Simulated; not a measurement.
# CHSi (quartet): one geometry, many settings

Aim: run CHSi (quartet) at one geometry under a spread of methods and options, and see what each costs and gives.

Program: an electronic-structure code, Gaussian basis. Level of theory: the settings change from run to run. These are calculated values, not measurements.

18 further runs of the same task are left out: 6 that didn't finish, 12 set aside as unsound or not needed.

## Step 1: The geometry

The geometry is a PBE0/def2-TZVP stationary point (not a proven minimum).

3 atoms, charge 0, spin multiplicity 4.

Atoms are counted from 1 here; the program's logs count them from 0.

Bond lengths: Si1–C2 1.893 Å, C2–H3 1.096 Å. Angles: Si1–C2–H3 133.1°.

## Step 2: CCSD(T) on ROHF/6-31G

in.yaml reads:

```yaml
crystal:
  periodic: [false, false, false]
  atoms:
    - {symbol: Si, position_ang: [0.000000, 0.032553, 0.617233]}
    - {symbol: C, position_ang: [0.000000, -0.127023, -1.268554]}
    - {symbol: H, position_ang: [0.000000, 0.606549, -2.082531]}
basis:
  gaussian: {orbitals: 6-31G}
magnetization: {spin_polarized: false, initial_magnetization: 3}
correlation: {method: ccsd_t, electrons: outside_noble_gas}
scf: {lower_state_search: full}
```

The run is started by

```sh
> dft run in.yaml --threads 1 --pin off --events-out ev --progress --plain --max-ram 2393MiB
```

Output, cut to the lines that bear on the results:

```text
Functional definition: HF
  name "HF"
  cite "Fock, Z. Phys. 61, 126 (1930) doi:10.1007/BF01340294"
  parent pbe
[...]
299 factors; integrals over basis functions are off by at most 2.7e-4 eV
[...]
mean field -8902.67560752 eV, -327.1672941260 hartree, gradient 3.0e-6 eV, S^2 3.750000; 15 other end points of the search recorded, 0 dependent functions left out
[...]
determinant -8902.67560752 eV, -327.1672941260 hartree, with singles and doubles -8905.50719238 eV, -327.2713529502 hartree
determinant -8902.28819538 eV, -327.1530569926 hartree, with singles and doubles -8905.17844620 eV, -327.2592717512 hartree
determinant -8900.09014960 eV, -327.0722803002 hartree, with singles and doubles -8904.15633623 eV, -327.2217099026 hartree
determinant -8902.67560752 eV, -327.1672941260 hartree, with singles and doubles -8905.50875301 eV, -327.2714103026 hartree
determinant -8902.28819538 eV, -327.1530569926 hartree, with singles and doubles -8905.19774993 eV, -327.2599811502 hartree
6 core orbitals not correlated: weight in the atoms' cores, before any rotation towards them, 1.000 or more for the frozen orbitals, at most 0.000 for the correlated occupied ones
reference -8902.67560752 eV, -327.1672941260 hartree; 6, 3 occupied and 12, 15 virtual orbitals, 299 factors
second order -2.10194999 eV of doubles, -0.05126241 eV of singles
cycle   1  -2.83314754 eV  change   -2.0e-6 eV  update   2.2e-6
perturbative correction -0.05648951 eV, -0.0020759513 hartree
Total energy: -8905.56524457 eV, -327.2734863290 hartree
```

Run time: 0.81 s. Hardware: 1 thread of Intel Xeon 6975P-C, shared host.

From the report: correlation -2.8896 eV; T1 0.028; largest double amplitude 0.07.

## Step 3: HF/def2-SVP

in.yaml, as its differences from that of step 2:

```diff
@@ -7,5 +7,6 @@
 basis:
-  gaussian: {orbitals: 6-31G}
+  gaussian: {orbitals: def2-SVP}
 magnetization: {spin_polarized: false, initial_magnetization: 3}
-correlation: {method: ccsd_t, electrons: outside_noble_gas}
-scf: {lower_state_search: full}
+hamiltonian: {xc: hf}
+accuracy: high
+output: {forces: true, orbitals: {seedname: orbitals}}
```

Launched as before.

Output, cut to the lines that bear on the results:

```text
Functional definition: HF
  name "HF"
  cite "Fock, Z. Phys. 61, 126 (1930) doi:10.1007/BF01340294"
  parent pbe
[...]
678 factors; integrals over basis functions are off by at most 3.8e-9 eV
[...]
mean field -8900.45162920 eV, -327.0855644305 hartree, gradient 5.0e-8 eV, S^2 3.750000; 3 other end points of the search recorded, 0 dependent functions left out
[...]
reference -8900.45162920 eV, -327.0855644305 hartree; 12, 9 occupied and 25, 28 virtual orbitals, 678 factors
Total energy: -8900.45162920 eV, -327.0855644305 hartree
Atom 0 at     0.000000     0.032553     0.617233 Å, force     0.000000     0.013282     0.080307 eV/Å
Atom 1 at     0.000000    -0.127023    -1.268554 Å, force     0.000000     0.114218    -0.238457 eV/Å
Atom 2 at     0.000000     0.606549    -2.082531 Å, force    -0.000000    -0.127501     0.158151 eV/Å
Dipole moment:     0.000000     0.058219    -0.179673 e Å
```

It took 0.39 s on 1 thread of Intel Xeon 6975P-C, shared host.

## Step 4: NEVPT4(SD)(7,5)/6-31G

in.yaml reads:

```yaml
crystal:
  periodic: [false, false, false]
  atoms:
    - {symbol: Si, position_ang: [0.000000, 0.032553, 0.617233]}
    - {symbol: C, position_ang: [0.000000, -0.127023, -1.268554]}
    - {symbol: H, position_ang: [0.000000, 0.606549, -2.082531]}
basis:
  gaussian: {orbitals: 6-31G}
magnetization: {spin_polarized: false, initial_magnetization: 3}
correlation: {method: fic_nevpt4_sd, electrons: outside_noble_gas, active_space: {window: {electrons: 7, orbitals: 5}}}
scf: {lower_state_search: off}
```

Launched as before.

Output, cut to the lines that bear on the results:

```text
Functional definition: HF
  name "HF"
  cite "Fock, Z. Phys. 61, 126 (1930) doi:10.1007/BF01340294"
  parent pbe
[...]
299 factors; integrals over basis functions are off by at most 2.7e-4 eV
[...]
mean field -8902.67560752 eV, -327.1672941260 hartree, gradient 3.0e-6 eV, S^2 3.750000; 0 other end points of the search recorded, 0 dependent functions left out
reference -8902.67560752 eV, -327.1672941260 hartree; 12, 9 occupied and 12, 15 virtual orbitals, 299 factors
state -8902.68033636 eV, -327.1674679079 hartree
state -8902.68033636 eV, -327.1674679079 hartree; corrected -8905.37149533 eV, -327.2663661759 hartree
Total energy: -8905.37149533 eV, -327.2663661759 hartree
Checks for a lower state left out: stability, starts, cluster_reference, orbital_swaps, neighbouring_geometries, increment
```

It took 0.33 s on 1 thread of Intel Xeon 6975P-C, shared host.

From the report: 6 determinants; active occupations 2.00, 2.00, 1.00, 1.00, 1.00.

## Step 5: BCCD on ROHF/STO-3G

in.yaml reads:

```yaml
crystal:
  periodic: [false, false, false]
  atoms:
    - {symbol: Si, position_ang: [0.000000, 0.032553, 0.617233]}
    - {symbol: C, position_ang: [0.000000, -0.127023, -1.268554]}
    - {symbol: H, position_ang: [0.000000, 0.606549, -2.082531]}
basis:
  gaussian: {orbitals: STO-3G, point_charges: [{charge: 1.00, position_ang: [4.285, -0.877, -0.553]}]}
magnetization: {spin_polarized: false, initial_magnetization: 3}
correlation: {method: bccd, electrons: outside_noble_gas}
scf: {lower_state_search: off}
```

Launched as before.

Output, cut to the lines that bear on the results:

```text
Functional definition: HF
  name "HF"
  cite "Fock, Z. Phys. 61, 126 (1930) doi:10.1007/BF01340294"
  parent pbe
[...]
169 factors; integrals over basis functions are off by at most 2.7e-5 eV
[...]
mean field -8799.51812576 eV, -323.3763265942 hartree, gradient 9.9e-7 eV, S^2 3.750000; 0 other end points of the search recorded, 0 dependent functions left out
6 core orbitals not correlated: weight in the atoms' cores, before any rotation towards them, 1.000 or more for the frozen orbitals, at most 0.000 for the correlated occupied ones
reference -8799.51812576 eV, -323.3763265942 hartree; 6, 3 occupied and 3, 6 virtual orbitals, 169 factors
second order -1.06523343 eV of doubles, -0.04787524 eV of singles
cycle   1  -1.48617273 eV  change   -3.7e-1 eV  update   6.2e-2
[...]
cycle  20  -1.73282633 eV  change    1.1e-5 eV  update   7.8e-6
Total energy: -8801.25095209 eV, -323.4400067873 hartree
Checks for a lower state left out: stability, starts, cluster_reference, orbital_swaps, neighbouring_geometries, increment
```

Wall time 0.12 s (1 thread of Intel Xeon 6975P-C, shared host).

From the report: correlation -1.7328 eV; largest double amplitude 0.07.

## Step 6: CASSCF(3,10)/cc-pVDZ

in.yaml reads:

```yaml
crystal:
  periodic: [false, false, false]
  atoms:
    - {symbol: Si, position_ang: [0.000000, 0.032553, 0.617233]}
    - {symbol: C, position_ang: [0.000000, -0.127023, -1.268554]}
    - {symbol: H, position_ang: [0.000000, 0.606549, -2.082531]}
basis:
  gaussian: {orbitals: cc-pVDZ}
magnetization: {spin_polarized: false, initial_magnetization: 3}
correlation: {active_space: {window: {electrons: 3, orbitals: 10}, states: [{multiplicity: 4, weights: [0.5, 1, 1, 1]}]}}
output: {forces: true}
```

Same command.

Output, cut to the lines that bear on the results:

```text
Functional definition: HF
  name "HF"
  cite "Fock, Z. Phys. 61, 126 (1930) doi:10.1007/BF01340294"
  parent pbe
[...]
680 factors; integrals over basis functions are off by at most 1.9e-7 eV
[...]
mean field -8903.92596978 eV, -327.2132440916 hartree, gradient 7.4e-6 eV, S^2 3.750000; 10 other end points of the search recorded, 0 dependent functions left out
reference -8903.92596978 eV, -327.2132440916 hartree; 12, 9 occupied and 25, 28 virtual orbitals, 680 factors
state -8904.00083829 eV, -327.2159954587 hartree
state -8903.57016886 eV, -327.2001686491 hartree
state -8899.60542530 eV, -327.0544670105 hartree
state -8898.95367529 eV, -327.0305156395 hartree
[...]
Total energy: -8901.17991103 eV, -327.1123282939 hartree
Atom 0 at     0.000000     0.032553     0.617233 Å, force     0.000000    -0.022654     2.467627 eV/Å
Atom 1 at     0.000000    -0.127023    -1.268554 Å, force    -0.000000     0.190537    -2.058886 eV/Å
Atom 2 at     0.000000     0.606549    -2.082531 Å, force     0.000000    -0.167884    -0.408741 eV/Å
Dipole moment:     0.000000     0.058935    -0.454101 e Å
```

It took 4.9 s on 1 thread of Intel Xeon 6975P-C, shared host.

From the report: 120 determinants; active occupations (of the averaged states) 0.99, 0.71, 0.57, 0.43, 0.29, 0.01, 0.00, 0.00, 0.00, 0.00.

## Step 7: CCSDT(Q)/B/6-31G

in.yaml reads:

```yaml
crystal:
  periodic: [false, false, false]
  atoms:
    - {symbol: Si, position_ang: [0.000000, 0.032553, 0.617233]}
    - {symbol: C, position_ang: [0.000000, -0.127023, -1.268554]}
    - {symbol: H, position_ang: [0.000000, 0.606549, -2.082531]}
basis:
  gaussian: {orbitals: 6-31G}
magnetization: {spin_polarized: false, initial_magnetization: 3}
hamiltonian: {xc: {name: r2SCAN}}
correlation: {method: ccsdt_q_b, electrons: valence}
accuracy: high
```

Same command.

Output, cut to the lines that bear on the results:

```text
Functional definition: r2SCAN
  name "r2SCAN"
  cite "Furness, Kaplan, Ning, Perdew & Sun, J. Phys. Chem. Lett. 11, 8208 (2020) doi:10.1021/acs.jpclett.0c02405"
  cite "Furness, Kaplan, Ning, Perdew & Sun, J. Phys. Chem. Lett. 11, 9248 (2020) doi:10.1021/acs.jpclett.0c03077"
  parent r2scan
[...]
529 factors; integrals over basis functions are off by at most 3.6e-9 eV
[...]
mean field -8922.08794163 eV, -327.8806842465 hartree, gradient 2.7e-8 eV, S^2 3.750000; 6 other end points of the search recorded, 0 dependent functions left out
[...]
6 core orbitals not correlated: weight in the atoms' cores, before any rotation towards them, 1.000 or more for the frozen orbitals, at most 0.000 for the correlated occupied ones
reference -8902.42815874 eV, -327.1582005511 hartree; 6, 3 occupied and 12, 15 virtual orbitals, 529 factors
second order -2.29400970 eV of doubles, -0.16230415 eV of singles
cycle   1  -2.80931936 eV  change   -3.5e-1 eV  update   6.4e-2
[...]
cycle  30  -3.11442370 eV  change  -5.9e-11 eV  update   1.1e-9
perturbative correction -0.00543758 eV, -0.0001998276 hartree
Total energy: -8905.54802002 eV, -327.2728533385 hartree
```

It took 6.5 s on 1 thread of Intel Xeon 6975P-C, shared host.

From the report: correlation -3.1199 eV; T1 0.024; largest double amplitude 0.07. The orbitals are Kohn-Sham ones, so correlation energy and T1 don't compare with those on Hartree-Fock orbitals.

## Step 8: CCSDT(Q)/STO-3G

in.yaml reads:

```yaml
crystal:
  periodic: [false, false, false]
  atoms:
    - {symbol: Si, position_ang: [0.000000, 0.032553, 0.617233]}
    - {symbol: C, position_ang: [0.000000, -0.127023, -1.268554]}
    - {symbol: H, position_ang: [0.000000, 0.606549, -2.082531]}
basis:
  gaussian: {orbitals: STO-3G}
magnetization: {spin_polarized: true, initial_magnetization: 3}
hamiltonian: {xc: {name: r2SCAN}}
correlation: {method: ccsdt_q, electrons: valence}
accuracy: high
scf: {lower_state_search: off}
```

The command is unchanged.

Output, cut to the lines that bear on the results:

```text
Functional definition: r2SCAN
  name "r2SCAN"
  cite "Furness, Kaplan, Ning, Perdew & Sun, J. Phys. Chem. Lett. 11, 8208 (2020) doi:10.1021/acs.jpclett.0c02405"
  cite "Furness, Kaplan, Ning, Perdew & Sun, J. Phys. Chem. Lett. 11, 9248 (2020) doi:10.1021/acs.jpclett.0c03077"
  parent r2scan
[...]
243 factors; integrals over basis functions are off by at most 2.0e-8 eV
[...]
mean field -8817.71751712 eV, -324.0451418904 hartree, gradient 3.7e-8 eV, S^2 3.756633; 0 other end points of the search recorded, 0 dependent functions left out
6 core orbitals not correlated: weight in the atoms' cores, before any rotation towards them, 0.999 or more for the frozen orbitals, at most 0.000 for the correlated occupied ones
reference -8799.35100802 eV, -323.3701851302 hartree; 6, 3 occupied and 3, 6 virtual orbitals, 243 factors
second order -1.25496962 eV of doubles, -0.13897112 eV of singles
cycle   1  -1.67541687 eV  change   -2.8e-1 eV  update   5.6e-2
[...]
cycle  29  -1.94497716 eV  change   5.8e-10 eV  update   1.1e-9
perturbative correction -0.00180939 eV, -0.0000664939 hartree
Total energy: -8801.29779457 eV, -323.4417282165 hartree
Checks for a lower state left out: stability, starts, cluster_reference, orbital_swaps, neighbouring_geometries, increment
```

It took 1.9 s on 1 thread of Intel Xeon 6975P-C, shared host.

From the report: ⟨S²⟩ of the determinant 3.757 (pure quartet: 3.75); correlation -1.9468 eV; T1 0.024; largest double amplitude 0.07. The orbitals are Kohn-Sham ones, so correlation energy and T1 don't compare with those on Hartree-Fock orbitals.

## Step 9: CCSDT(Q)/B on ROHF/6-31G

in.yaml reads:

```yaml
crystal:
  periodic: [false, false, false]
  atoms:
    - {symbol: Si, position_ang: [0.000000, 0.032553, 0.617233]}
    - {symbol: C, position_ang: [0.000000, -0.127023, -1.268554]}
    - {symbol: H, position_ang: [0.000000, 0.606549, -2.082531]}
basis:
  gaussian: {orbitals: 6-31G}
magnetization: {spin_polarized: false, initial_magnetization: 3}
hamiltonian: {pseudopotentials: {relativity: scalar}}
correlation: {method: ccsdt_q_b, electrons: all}
```

The command is unchanged.

Output, cut to the lines that bear on the results:

```text
Functional definition: HF
  name "HF"
  cite "Fock, Z. Phys. 61, 126 (1930) doi:10.1007/BF01340294"
  parent pbe
[...]
509 factors; integrals over basis functions are off by at most 9.6e-8 eV
[...]
mean field -8917.89905932 eV, -327.7267456609 hartree, gradient 3.3e-6 eV, S^2 3.750000; 11 other end points of the search recorded, 0 dependent functions left out
[...]
determinant -8917.89905932 eV, -327.7267456609 hartree, with singles and doubles -8920.85393875 eV, -327.8353354771 hartree
determinant -8917.51169753 eV, -327.7125103777 hartree, with singles and doubles -8920.52514523 eV, -327.8232525379 hartree
determinant -8915.29406316 eV, -327.6310138179 hartree, with singles and doubles -8919.47717856 eV, -327.7847404732 hartree
determinant -8914.54612830 eV, -327.6035277188 hartree, with singles and doubles -8918.25611233 eV, -327.7398671171 hartree
determinant -8917.89905932 eV, -327.7267456609 hartree, with singles and doubles -8920.85538318 eV, -327.8353885588 hartree
determinant -8917.51169753 eV, -327.7125103777 hartree, with singles and doubles -8920.54340361 eV, -327.8239235210 hartree
[...]
reference -8917.89905932 eV, -327.7267456609 hartree; 12, 9 occupied and 12, 15 virtual orbitals, 509 factors
second order -2.23419506 eV of doubles, -0.05179465 eV of singles
cycle   1  -2.70282919 eV  change   -4.2e-1 eV  update   6.8e-2
[...]
cycle  21  -3.03481533 eV  change    8.3e-7 eV  update   6.6e-7
perturbative correction -0.00471198 eV, -0.0001731619 hartree
Total energy: -8920.93858663 eV, -327.8384462291 hartree
Relativity: scalar
```

It took 12 s on 1 thread of Intel Xeon 6975P-C, shared host; peak memory 0.52 GiB.

From the report: correlation -3.0395 eV; T1 0.019; largest double amplitude 0.07.

## Step 10: CCSDT on UHF/6-31G

in.yaml reads:

```yaml
crystal:
  periodic: [false, false, false]
  atoms:
    - {symbol: Si, position_ang: [0.000000, 0.032553, 0.617233]}
    - {symbol: C, position_ang: [0.000000, -0.127023, -1.268554]}
    - {symbol: H, position_ang: [0.000000, 0.606549, -2.082531]}
basis:
  gaussian: {orbitals: 6-31G}
magnetization: {spin_polarized: true, initial_magnetization: 3}
correlation: {method: ccsdt, electrons: all}
scf: {lower_state_search: off}
output: {forces: true}
```

Launched as before.

Output, cut to the lines that bear on the results:

```text
Functional definition: HF
  name "HF"
  cite "Fock, Z. Phys. 61, 126 (1930) doi:10.1007/BF01340294"
  parent pbe
[...]
509 factors; integrals over basis functions are off by at most 9.6e-8 eV
[...]
mean field -8902.78328261 eV, -327.1712511128 hartree, gradient 1.4e-6 eV, S^2 3.770135; 0 other end points of the search recorded, 0 dependent functions left out
reference -8902.78328261 eV, -327.1712511128 hartree; 12, 9 occupied and 12, 15 virtual orbitals, 509 factors
second order -2.20261807 eV of doubles, -0.00000000 eV of singles
cycle   1  -2.59639715 eV  change   -3.9e-1 eV  update   6.6e-2
[...]
cycle  24  -2.92903497 eV  change    1.0e-7 eV  update   1.0e-7
[...]
Total energy: -8905.71231759 eV, -327.2788911628 hartree
Atom 0 at     0.000000     0.032553     0.617233 Å, force    -0.000000     0.139498     1.453827 eV/Å
Atom 1 at     0.000000    -0.127023    -1.268554 Å, force     0.000000    -0.376742    -1.232929 eV/Å
Atom 2 at     0.000000     0.606549    -2.082531 Å, force    -0.000000     0.237244    -0.220899 eV/Å
Dipole moment:    -0.000000     0.052455    -0.191562 e Å
Checks for a lower state left out: starts, cluster_reference, orbital_swaps, neighbouring_geometries, increment
```

It took 34 s on 1 thread of Intel Xeon 6975P-C, shared host; peak memory 0.7 GiB.

From the report: ⟨S²⟩ of the determinant 3.770 (pure quartet: 3.75); correlation -2.9290 eV; T1 0.018; largest double amplitude 0.07.

## Step 11: The runs in one table

Where basis and cores are those of an earlier FCI/6-31G run (-8905.5895 eV), and the state is the same kind, the miss against it is given.

```
                                        level         correlated  functions  energy (eV)  from FCI (meV)    time
                        CCSD(T) on ROHF/6-31G  outside noble gas         24   -8905.5652            24.3  0.81 s
                                  HF/def2-SVP                            37   -8900.4516                  0.39 s
                        NEVPT4(SD)(7,5)/6-31G  outside noble gas         24   -8905.3715           218.0  0.33 s
  BCCD on ROHF/STO-3G (beside a point charge)  outside noble gas         15   -8801.2510                  0.12 s
CASSCF(3,10)/cc-pVDZ (mean of several states)                            37   -8901.1799                   4.9 s
        CCSDT(Q)/B/6-31G (on r2SCAN orbitals)            valence         24   -8905.5480            41.5   6.5 s
         CCSDT(Q)/STO-3G (on r2SCAN orbitals)            valence         15   -8801.2978                   1.9 s
    CCSDT(Q)/B on ROHF/6-31G (relativity set)                all         24   -8920.9386                    12 s
                           CCSDT on UHF/6-31G                all         24   -8905.7123                    34 s
```

## Step 12: Outcome

```
quantity                                                value
    runs                                                    9
quickest  BCCD on ROHF/STO-3G (beside a point charge), 0.12 s
 slowest                             CCSDT on UHF/6-31G, 34 s
```

In words: Total energies in different bases, with other cores or another treatment of relativity can't be set against each other. CCSDT on UHF/6-31G took 284 times as long as BCCD on ROHF/STO-3G (beside a point charge); the jobs differ in more than the method. Among the correlated runs with a miss given, it spans +24 to +218 meV. Cores frozen from Kohn-Sham orbitals shift the total energy.
